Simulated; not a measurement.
# BS+ (triplet): PBE, BLYP, r2SCAN, B97M-V, PBE0, B3LYP, wB97M-V, B2PLYP over vertical gaps between states, def2-QZVPP

How well do these functionals follow the top wave-function level for BS+ (triplet) over vertical gaps between states?

Program: an electronic-structure code, Gaussian basis. Level of theory: def2-QZVPP, all electrons in the functionals, frozen cores in the correlation of double hybrids and RPA. These are calculated values, not measurements.

Plan: PBE, BLYP, r2SCAN, B97M-V, PBE0, B3LYP, wB97M-V, B2PLYP, at charge 1, triplet; charge 1, singlet; charge 1, quintet.

2 further runs of the same task are left out: 2 set aside as unsound or not needed.

### Step 1. The system

The geometry is a PBE0/def2-TZVP stationary point (not a proven minimum).

2 atoms, charge 1, spin multiplicity 3.

Atoms are counted from 1 here; the program's logs count them from 0.

Bond lengths: B1–S2 1.703 Å.

No dispersion term is added; B97M-V, wB97M-V hold VV10 nonlocal correlation. B3LYP takes the VWN-RPA correlation.

The geometry shown and the zero of energy belong to the point charge 1, triplet. The yardstick, UCCSD(T), and other wave-function levels (R restricted, U unrestricted, valence and pair active spaces) come from earlier runs.

### Step 2. PBE, charge 1, triplet

in.yaml reads:

```yaml
crystal:
  periodic: [false, false, false]
  atoms:
    - {symbol: B, position_ang: [0.000000, 0.000000, 0.000000]}
    - {symbol: S, position_ang: [0.000000, 0.000000, 1.703300]}
basis:
  gaussian: {orbitals: "def2-QZVPP.json"}
total_charge: 1
magnetization: {spin_polarized: true, initial_magnetization: 2}
hamiltonian: {xc: {name: PBE}}
output: {orbitals: {seedname: orbitals}}
```

Launch:

```sh
$ dft run in.yaml --threads 1 --pin off --events-out ev --progress --plain --max-ram 2393MiB
```

What it wrote:

```text
Functional definition: PBE
  name "PBE"
  cite "Perdew, Burke & Ernzerhof, Phys. Rev. Lett. 77, 3865 (1996) doi:10.1103/PhysRevLett.77.3865"
  parent pbe
  parameter kappa = 0.804
  parameter beta = 0.06672455060314922
  exchange = pbe_x(kappa = kappa, mu = beta*pi^2/3)
  correlation = pbe_c(beta = beta)
517 factors; their error is unknown
mean field evaluation 1: about -11491.2059 eV, gradient 2.2e1 eV
mean field evaluation 2: about -11489.4554 eV, gradient 2.8e1 eV
mean field evaluation 4: about -11493.6120 eV, gradient 1.7e0 eV
mean field evaluation 8: about -11493.6222 eV, gradient 7.9e-3 eV
mean field evaluation 16: about -11493.3781 eV, gradient 6.0e0 eV
mean field -11493.62224095 eV, -422.3828266981 hartree, gradient 2.6e-5 eV, S^2 2.006611; 3 other end points of the search recorded, 0 dependent functions left out
reference -11493.62227666 eV, -422.3828280102 hartree; 11, 9 occupied and 116, 118 virtual orbitals, 517 factors
Total energy: -11493.62227666 eV, -422.3828280102 hartree
```

Wall time 2.6 s (1 thread of Arm Neoverse V2, shared host).

From the report: ⟨S²⟩ of the determinant 2.007 (pure triplet: 2.00).

### Step 3. PBE, charge 1, singlet

in.yaml: that of step 2 with these lines changed.

```diff
@@ -8,3 +8,3 @@
 total_charge: 1
-magnetization: {spin_polarized: true, initial_magnetization: 2}
+magnetization: {spin_polarized: true, initial_magnetization: 0}
 hamiltonian: {xc: {name: PBE}}
```

Same command.

What it wrote, shortened:

```text
Functional definition: PBE
  name "PBE"
  cite "Perdew, Burke & Ernzerhof, Phys. Rev. Lett. 77, 3865 (1996) doi:10.1103/PhysRevLett.77.3865"
  parent pbe
[...]
517 factors; their error is unknown
[...]
mean field -11493.54362125 eV, -422.3799374772 hartree, gradient 6.1e-6 eV, S^2 0.785271; 16 other end points of the search recorded, 0 dependent functions left out
reference -11493.54365558 eV, -422.3799387387 hartree; 10, 10 occupied and 117, 117 virtual orbitals, 517 factors
Total energy: -11493.54365558 eV, -422.3799387387 hartree
```

Wall time 15 s (1 thread of Arm Neoverse V2, shared host).

From the report: ⟨S²⟩ of the determinant 0.785 (pure singlet: 0.00). The determinant is far from a pure spin state, so its energy mixes those of several spin states (harmless only where they are near-degenerate, as at dissociation).

From charge 1, triplet: +7.6 kJ/mol.

### Step 4. PBE, charge 1, quintet

in.yaml: that of step 3 with these lines changed.

```diff
@@ -8,3 +8,3 @@
 total_charge: 1
-magnetization: {spin_polarized: true, initial_magnetization: 0}
+magnetization: {spin_polarized: true, initial_magnetization: 4}
 hamiltonian: {xc: {name: PBE}}
```

Same command.

What it wrote:

```text
Functional definition: PBE
  name "PBE"
  cite "Perdew, Burke & Ernzerhof, Phys. Rev. Lett. 77, 3865 (1996) doi:10.1103/PhysRevLett.77.3865"
  parent pbe
  parameter kappa = 0.804
  parameter beta = 0.06672455060314922
  exchange = pbe_x(kappa = kappa, mu = beta*pi^2/3)
  correlation = pbe_c(beta = beta)
517 factors; their error is unknown
mean field evaluation 1: about -11487.7006 eV, gradient 1.8e1 eV
mean field evaluation 2: about -11488.2239 eV, gradient 1.5e1 eV
mean field evaluation 4: about -11489.4646 eV, gradient 1.2e0 eV
mean field evaluation 8: about -11489.4666 eV, gradient 8.3e-3 eV
mean field evaluation 16: about -11489.4675 eV, gradient 4.5e-2 eV
mean field -11489.46663949 eV, -422.2301111609 hartree, gradient 3.0e-5 eV, S^2 6.004493; 1 other end points of the search recorded, 0 dependent functions left out
reference -11489.46668285 eV, -422.2301127546 hartree; 12, 8 occupied and 115, 119 virtual orbitals, 517 factors
Total energy: -11489.46668285 eV, -422.2301127546 hartree
```

It took 2.5 s on 1 thread of Arm Neoverse V2, shared host.

From the report: ⟨S²⟩ of the determinant 6.004 (pure quintet: 6.00).

From charge 1, triplet: +401.0 kJ/mol.

### Step 5. BLYP, charge 1, triplet

in.yaml: that of step 4 with these lines changed.

```diff
@@ -8,4 +8,3 @@
 total_charge: 1
-magnetization: {spin_polarized: true, initial_magnetization: 4}
-hamiltonian: {xc: {name: PBE}}
-output: {orbitals: {seedname: orbitals}}
+magnetization: {spin_polarized: true, initial_magnetization: 2}
+hamiltonian: {xc: {name: BLYP}}
```

The command is unchanged.

What it wrote:

```text
Functional definition: BLYP
  name "BLYP"
  cite "Becke, Phys. Rev. A 38, 3098 (1988) doi:10.1103/PhysRevA.38.3098"
  cite "Lee, Yang & Parr, Phys. Rev. B 37, 785 (1988) doi:10.1103/PhysRevB.37.785"
  parameter beta = 0.0042
  parameter a = 0.04918
  parameter b = 0.132
  parameter c = 0.2533
  parameter d = 0.349
  exchange = b88_x(beta = beta)
  correlation = lyp_c(a = a, b = b, c = c, d = d)
517 factors; their error is unknown
mean field evaluation 1: about -11496.8025 eV, gradient 2.3e1 eV
mean field evaluation 2: about -11494.3562 eV, gradient 3.1e1 eV
mean field evaluation 4: about -11499.3949 eV, gradient 1.7e0 eV
mean field evaluation 8: about -11499.4046 eV, gradient 8.5e-3 eV
mean field evaluation 16: about -11499.1989 eV, gradient 5.6e0 eV
mean field -11499.40456943 eV, -422.5953233503 hartree, gradient 2.6e-5 eV, S^2 2.004212; 1 other end points of the search recorded, 0 dependent functions left out
reference -11499.40482076 eV, -422.5953325863 hartree; 11, 9 occupied and 116, 118 virtual orbitals, 517 factors
Total energy: -11499.40482076 eV, -422.5953325863 hartree
```

It took 2.5 s on 1 thread of Arm Neoverse V2, shared host.

From the report: ⟨S²⟩ of the determinant 2.004 (pure triplet: 2.00).

### Step 6. BLYP, charge 1, singlet

in.yaml: that of step 5 with these lines changed.

```diff
@@ -8,3 +8,3 @@
 total_charge: 1
-magnetization: {spin_polarized: true, initial_magnetization: 2}
+magnetization: {spin_polarized: true, initial_magnetization: 0}
 hamiltonian: {xc: {name: BLYP}}
```

Launched as before.

What it wrote, shortened:

```text
Functional definition: BLYP
  name "BLYP"
  cite "Becke, Phys. Rev. A 38, 3098 (1988) doi:10.1103/PhysRevA.38.3098"
  cite "Lee, Yang & Parr, Phys. Rev. B 37, 785 (1988) doi:10.1103/PhysRevB.37.785"
[...]
517 factors; their error is unknown
[...]
mean field -11499.36129968 eV, -422.5937332160 hartree, gradient 1.1e-5 eV, S^2 0.768827; 18 other end points of the search recorded, 0 dependent functions left out
reference -11499.36154844 eV, -422.5937423580 hartree; 10, 10 occupied and 117, 117 virtual orbitals, 517 factors
Total energy: -11499.36154844 eV, -422.5937423580 hartree
```

It took 18 s on 1 thread of Arm Neoverse V2, shared host.

From the report: ⟨S²⟩ of the determinant 0.769 (pure singlet: 0.00). The determinant is far from a pure spin state, so its energy mixes those of several spin states (harmless only where they are near-degenerate, as at dissociation).

From charge 1, triplet: +4.2 kJ/mol.

### Step 7. BLYP, charge 1, quintet

in.yaml: that of step 6 with these lines changed.

```diff
@@ -8,3 +8,3 @@
 total_charge: 1
-magnetization: {spin_polarized: true, initial_magnetization: 0}
+magnetization: {spin_polarized: true, initial_magnetization: 4}
 hamiltonian: {xc: {name: BLYP}}
```

Same command.

What it wrote:

```text
Functional definition: BLYP
  name "BLYP"
  cite "Becke, Phys. Rev. A 38, 3098 (1988) doi:10.1103/PhysRevA.38.3098"
  cite "Lee, Yang & Parr, Phys. Rev. B 37, 785 (1988) doi:10.1103/PhysRevB.37.785"
  parameter beta = 0.0042
  parameter a = 0.04918
  parameter b = 0.132
  parameter c = 0.2533
  parameter d = 0.349
  exchange = b88_x(beta = beta)
  correlation = lyp_c(a = a, b = b, c = c, d = d)
517 factors; their error is unknown
mean field evaluation 1: about -11493.1760 eV, gradient 1.9e1 eV
mean field evaluation 2: about -11493.6931 eV, gradient 1.6e1 eV
mean field evaluation 4: about -11495.0789 eV, gradient 1.2e0 eV
mean field evaluation 8: about -11495.0812 eV, gradient 7.5e-3 eV
mean field evaluation 16: about -11495.0823 eV, gradient 5.3e-2 eV
mean field -11495.08116161 eV, -422.4364410433 hartree, gradient 3.1e-5 eV, S^2 6.003401; 1 other end points of the search recorded, 0 dependent functions left out
reference -11495.08142756 eV, -422.4364508166 hartree; 12, 8 occupied and 115, 119 virtual orbitals, 517 factors
Total energy: -11495.08142756 eV, -422.4364508166 hartree
```

Wall time 2.6 s (1 thread of Arm Neoverse V2, shared host).

From the report: ⟨S²⟩ of the determinant 6.003 (pure quintet: 6.00).

From charge 1, triplet: +417.1 kJ/mol.

### Step 8. r2SCAN, charge 1, triplet

in.yaml: that of step 7 with these lines changed.

```diff
@@ -8,3 +8,3 @@
 total_charge: 1
-magnetization: {spin_polarized: true, initial_magnetization: 4}
-hamiltonian: {xc: {name: BLYP}}
+magnetization: {spin_polarized: true, initial_magnetization: 2}
+hamiltonian: {xc: {name: r2SCAN}}
```

The command is unchanged.

What it wrote:

```text
Functional definition: r2SCAN
  name "r2SCAN"
  cite "Furness, Kaplan, Ning, Perdew & Sun, J. Phys. Chem. Lett. 11, 8208 (2020) doi:10.1021/acs.jpclett.0c02405"
  cite "Furness, Kaplan, Ning, Perdew & Sun, J. Phys. Chem. Lett. 11, 9248 (2020) doi:10.1021/acs.jpclett.0c03077"
  parent r2scan
  parameter k0 = 0.174
  parameter k1 = 0.065
  parameter a1 = 4.9479
  exchange = r2scan_x(k0 = k0, k1 = k1, a1 = a1)
  correlation = r2scan_c
517 factors; their error is unknown
mean field evaluation 1: about -11496.1794 eV, gradient 2.1e1 eV
mean field evaluation 2: about -11495.3229 eV, gradient 2.4e1 eV
mean field evaluation 4: about -11498.2314 eV, gradient 1.3e0 eV
mean field evaluation 8: about -11498.2341 eV, gradient 2.0e-2 eV
mean field evaluation 16: about -11498.2341 eV, gradient 3.1e-5 eV
mean field -11498.23413004 eV, -422.5523104959 hartree, gradient 3.1e-5 eV, S^2 2.011405; 1 other end points of the search recorded, 0 dependent functions left out
reference -11498.23414251 eV, -422.5523109544 hartree; 11, 9 occupied and 116, 118 virtual orbitals, 517 factors
Total energy: -11498.23414251 eV, -422.5523109544 hartree
```

It took 4.9 s on 1 thread of Arm Neoverse V2, shared host.

From the report: ⟨S²⟩ of the determinant 2.011 (pure triplet: 2.00).

### Step 9. r2SCAN, charge 1, singlet

in.yaml: that of step 8 with these lines changed.

```diff
@@ -8,3 +8,3 @@
 total_charge: 1
-magnetization: {spin_polarized: true, initial_magnetization: 2}
+magnetization: {spin_polarized: true, initial_magnetization: 0}
 hamiltonian: {xc: {name: r2SCAN}}
```

Launched as before.

What it wrote, shortened:

```text
Functional definition: r2SCAN
  name "r2SCAN"
  cite "Furness, Kaplan, Ning, Perdew & Sun, J. Phys. Chem. Lett. 11, 8208 (2020) doi:10.1021/acs.jpclett.0c02405"
  cite "Furness, Kaplan, Ning, Perdew & Sun, J. Phys. Chem. Lett. 11, 9248 (2020) doi:10.1021/acs.jpclett.0c03077"
  parent r2scan
[...]
517 factors; their error is unknown
[...]
mean field -11498.13292771 eV, -422.5485913790 hartree, gradient 1.6e-6 eV, S^2 1.030899; 13 other end points of the search recorded, 0 dependent functions left out
reference -11498.13294016 eV, -422.5485918363 hartree; 10, 10 occupied and 117, 117 virtual orbitals, 517 factors
Total energy: -11498.13294016 eV, -422.5485918363 hartree
```

It took 41 s on 1 thread of Arm Neoverse V2, shared host.

From the report: ⟨S²⟩ of the determinant 1.031 (pure singlet: 0.00). The determinant is far from a pure spin state, so its energy mixes those of several spin states (harmless only where they are near-degenerate, as at dissociation).

From charge 1, triplet: +9.8 kJ/mol.

### Step 10. r2SCAN, charge 1, quintet

in.yaml: that of step 9 with these lines changed.

```diff
@@ -8,3 +8,3 @@
 total_charge: 1
-magnetization: {spin_polarized: true, initial_magnetization: 0}
+magnetization: {spin_polarized: true, initial_magnetization: 4}
 hamiltonian: {xc: {name: r2SCAN}}
```

Launched as before.

What it wrote:

```text
Functional definition: r2SCAN
  name "r2SCAN"
  cite "Furness, Kaplan, Ning, Perdew & Sun, J. Phys. Chem. Lett. 11, 8208 (2020) doi:10.1021/acs.jpclett.0c02405"
  cite "Furness, Kaplan, Ning, Perdew & Sun, J. Phys. Chem. Lett. 11, 9248 (2020) doi:10.1021/acs.jpclett.0c03077"
  parent r2scan
  parameter k0 = 0.174
  parameter k1 = 0.065
  parameter a1 = 4.9479
  exchange = r2scan_x(k0 = k0, k1 = k1, a1 = a1)
  correlation = r2scan_c
517 factors; their error is unknown
mean field evaluation 1: about -11492.8380 eV, gradient 1.6e1 eV
mean field evaluation 2: about -11493.6160 eV, gradient 1.2e1 eV
mean field evaluation 4: about -11494.2573 eV, gradient 1.0e0 eV
mean field evaluation 8: about -11494.2537 eV, gradient 2.5e-2 eV
mean field evaluation 16: about -11494.1037 eV, gradient 5.0e0 eV
mean field -11494.25374001 eV, -422.4060338605 hartree, gradient 3.6e-5 eV, S^2 6.009044; 1 other end points of the search recorded, 0 dependent functions left out
reference -11494.25375491 eV, -422.4060344081 hartree; 12, 8 occupied and 115, 119 virtual orbitals, 517 factors
Total energy: -11494.25375491 eV, -422.4060344081 hartree
```

Wall time 4.8 s (1 thread of Arm Neoverse V2, shared host).

From the report: ⟨S²⟩ of the determinant 6.009 (pure quintet: 6.00).

From charge 1, triplet: +384.0 kJ/mol.

### Step 11. B97M-V, charge 1, triplet

in.yaml: that of step 10 with these lines changed.

```diff
@@ -8,3 +8,3 @@
 total_charge: 1
-magnetization: {spin_polarized: true, initial_magnetization: 4}
-hamiltonian: {xc: {name: r2SCAN}}
+magnetization: {spin_polarized: true, initial_magnetization: 2}
+hamiltonian: {xc: {name: B97M-V}}
```

Launched as before.

What it wrote, shortened:

```text
Functional definition: B97M-V
  name "B97M-V"
  cite "Mardirossian & Head-Gordon, J. Chem. Phys. 142, 074111 (2015) doi:10.1063/1.4907719"
  cite "Becke, J. Chem. Phys. 107, 8554 (1997) doi:10.1063/1.475007"
  cite "Vydrov & Van Voorhis, J. Chem. Phys. 133, 244103 (2010) doi:10.1063/1.3521275"
  # Of w^i u^j: cxij and so on, Table III.
[...]
  gx(w, u) = cx00 + cx01*u + cx02*u^2 + (cx10 + cx11*u)*w
  gss(w, u) = css00 + css02*u^2 + css10*w + (css32*w^3 + css42*w^4)*u^2
  gos(w, u) = cos00 + cos01*u + cos03*u^3 + cos10*w + cos32*w^3*u^2
[...]
      + integral(e_c_pw_mod_opposite_spin*gos(b97_w_opposite, b97_u_opposite)) + vv10(b, c)
517 factors; their error is unknown
[...]
mean field -11496.84106349 eV, -422.5011162444 hartree, gradient 7.1e-5 eV, S^2 2.009065; 1 other end points of the search recorded, 0 dependent functions left out
reference -11496.84111414 eV, -422.5011181059 hartree; 11, 9 occupied and 116, 118 virtual orbitals, 517 factors
Total energy: -11496.84111414 eV, -422.5011181059 hartree
```

It took 7.5 s on 1 thread of Arm Neoverse V2, shared host.

From the report: ⟨S²⟩ of the determinant 2.009 (pure triplet: 2.00).

### Step 12. B97M-V, charge 1, singlet

in.yaml: that of step 11 with these lines changed.

```diff
@@ -8,3 +8,3 @@
 total_charge: 1
-magnetization: {spin_polarized: true, initial_magnetization: 2}
+magnetization: {spin_polarized: true, initial_magnetization: 0}
 hamiltonian: {xc: {name: B97M-V}}
```

The command is unchanged.

What it wrote, shortened:

```text
Functional definition: B97M-V
  name "B97M-V"
  cite "Mardirossian & Head-Gordon, J. Chem. Phys. 142, 074111 (2015) doi:10.1063/1.4907719"
  cite "Becke, J. Chem. Phys. 107, 8554 (1997) doi:10.1063/1.475007"
  cite "Vydrov & Van Voorhis, J. Chem. Phys. 133, 244103 (2010) doi:10.1063/1.3521275"
  # Of w^i u^j: cxij and so on, Table III.
[...]
  gx(w, u) = cx00 + cx01*u + cx02*u^2 + (cx10 + cx11*u)*w
  gss(w, u) = css00 + css02*u^2 + css10*w + (css32*w^3 + css42*w^4)*u^2
  gos(w, u) = cos00 + cos01*u + cos03*u^3 + cos10*w + cos32*w^3*u^2
[...]
      + integral(e_c_pw_mod_opposite_spin*gos(b97_w_opposite, b97_u_opposite)) + vv10(b, c)
517 factors; their error is unknown
[...]
mean field -11496.68595872 eV, -422.4954162495 hartree, gradient 1.0e-5 eV, S^2 0.946154; 15 other end points of the search recorded, 0 dependent functions left out
reference -11496.68600851 eV, -422.4954180792 hartree; 10, 10 occupied and 117, 117 virtual orbitals, 517 factors
Total energy: -11496.68600851 eV, -422.4954180792 hartree
```

Wall time 50 s (1 thread of Arm Neoverse V2, shared host); peak memory 0.27 GiB.

From the report: ⟨S²⟩ of the determinant 0.946 (pure singlet: 0.00). The determinant is far from a pure spin state, so its energy mixes those of several spin states (harmless only where they are near-degenerate, as at dissociation).

From charge 1, triplet: +15.0 kJ/mol.

### Step 13. B97M-V, charge 1, quintet

in.yaml: that of step 12 with these lines changed.

```diff
@@ -8,3 +8,3 @@
 total_charge: 1
-magnetization: {spin_polarized: true, initial_magnetization: 0}
+magnetization: {spin_polarized: true, initial_magnetization: 4}
 hamiltonian: {xc: {name: B97M-V}}
```

Launched as before.

What it wrote, shortened:

```text
Functional definition: B97M-V
  name "B97M-V"
  cite "Mardirossian & Head-Gordon, J. Chem. Phys. 142, 074111 (2015) doi:10.1063/1.4907719"
  cite "Becke, J. Chem. Phys. 107, 8554 (1997) doi:10.1063/1.475007"
  cite "Vydrov & Van Voorhis, J. Chem. Phys. 133, 244103 (2010) doi:10.1063/1.3521275"
  # Of w^i u^j: cxij and so on, Table III.
[...]
  gx(w, u) = cx00 + cx01*u + cx02*u^2 + (cx10 + cx11*u)*w
  gss(w, u) = css00 + css02*u^2 + css10*w + (css32*w^3 + css42*w^4)*u^2
  gos(w, u) = cos00 + cos01*u + cos03*u^3 + cos10*w + cos32*w^3*u^2
[...]
      + integral(e_c_pw_mod_opposite_spin*gos(b97_w_opposite, b97_u_opposite)) + vv10(b, c)
517 factors; their error is unknown
[...]
mean field -11492.58791343 eV, -422.3448158626 hartree, gradient 5.1e-5 eV, S^2 6.006644; 1 other end points of the search recorded, 0 dependent functions left out
reference -11492.58797458 eV, -422.3448181098 hartree; 12, 8 occupied and 115, 119 virtual orbitals, 517 factors
Total energy: -11492.58797458 eV, -422.3448181098 hartree
```

It took 7 s on 1 thread of Arm Neoverse V2, shared host.

From the report: ⟨S²⟩ of the determinant 6.007 (pure quintet: 6.00).

From charge 1, triplet: +410.4 kJ/mol.

### Step 14. PBE0, charge 1, triplet

in.yaml: that of step 13 with these lines changed.

```diff
@@ -8,3 +8,4 @@
 total_charge: 1
-magnetization: {spin_polarized: true, initial_magnetization: 4}
-hamiltonian: {xc: {name: B97M-V}}
+magnetization: {spin_polarized: true, initial_magnetization: 2}
+hamiltonian: {xc: {name: PBE0}}
+output: {orbitals: {seedname: orbitals}}
```

Launched as before.

What it wrote:

```text
Functional definition: PBE0
  name "PBE0"
  cite "Adamo & Barone, J. Chem. Phys. 110, 6158 (1999) doi:10.1063/1.478522"
  cite "Perdew, Burke & Ernzerhof, Phys. Rev. Lett. 77, 3865 (1996) doi:10.1103/PhysRevLett.77.3865"
  parent pbe
  parameter a = 0.25
  parameter kappa = 0.804
  parameter beta = 0.06672455060314922
  exchange = (1 - a)*pbe_x(kappa = kappa, mu = beta*pi^2/3) + a*exact_x
  correlation = pbe_c(beta = beta)
565 factors; their error is unknown
mean field evaluation 1: about -11492.7498 eV, gradient 1.9e1 eV
mean field evaluation 2: about -11492.6431 eV, gradient 1.9e1 eV
mean field evaluation 4: about -11494.5252 eV, gradient 9.7e-1 eV
mean field evaluation 8: about -11494.5450 eV, gradient 4.9e-2 eV
mean field evaluation 16: about -11494.5451 eV, gradient 2.3e-5 eV
mean field -11494.54505805 eV, -422.4167396008 hartree, gradient 2.3e-5 eV, S^2 2.007917; 0 other end points of the search recorded, 0 dependent functions left out
reference -11494.54508438 eV, -422.4167405685 hartree; 11, 9 occupied and 116, 118 virtual orbitals, 565 factors
Total energy: -11494.54508438 eV, -422.4167405685 hartree
```

It took 2 s on 1 thread of Arm Neoverse V2, shared host.

From the report: ⟨S²⟩ of the determinant 2.008 (pure triplet: 2.00).

### Step 15. PBE0, charge 1, singlet

in.yaml: that of step 14 with these lines changed.

```diff
@@ -8,3 +8,3 @@
 total_charge: 1
-magnetization: {spin_polarized: true, initial_magnetization: 2}
+magnetization: {spin_polarized: true, initial_magnetization: 0}
 hamiltonian: {xc: {name: PBE0}}
```

Launched as before.

What it wrote, shortened:

```text
Functional definition: PBE0
  name "PBE0"
  cite "Adamo & Barone, J. Chem. Phys. 110, 6158 (1999) doi:10.1063/1.478522"
  cite "Perdew, Burke & Ernzerhof, Phys. Rev. Lett. 77, 3865 (1996) doi:10.1103/PhysRevLett.77.3865"
  parent pbe
[...]
565 factors; their error is unknown
[...]
mean field -11494.43926485 eV, -422.4128517725 hartree, gradient 5.4e-6 eV, S^2 1.021001; 6 other end points of the search recorded, 0 dependent functions left out
reference -11494.43929088 eV, -422.4128527289 hartree; 10, 10 occupied and 117, 117 virtual orbitals, 565 factors
Total energy: -11494.43929088 eV, -422.4128527289 hartree
```

Run time: 12 s. Hardware: 1 thread of Arm Neoverse V2, shared host.

From the report: ⟨S²⟩ of the determinant 1.021 (pure singlet: 0.00). The determinant is far from a pure spin state, so its energy mixes those of several spin states (harmless only where they are near-degenerate, as at dissociation).

From charge 1, triplet: +10.2 kJ/mol.

[end of part 1 of 2]
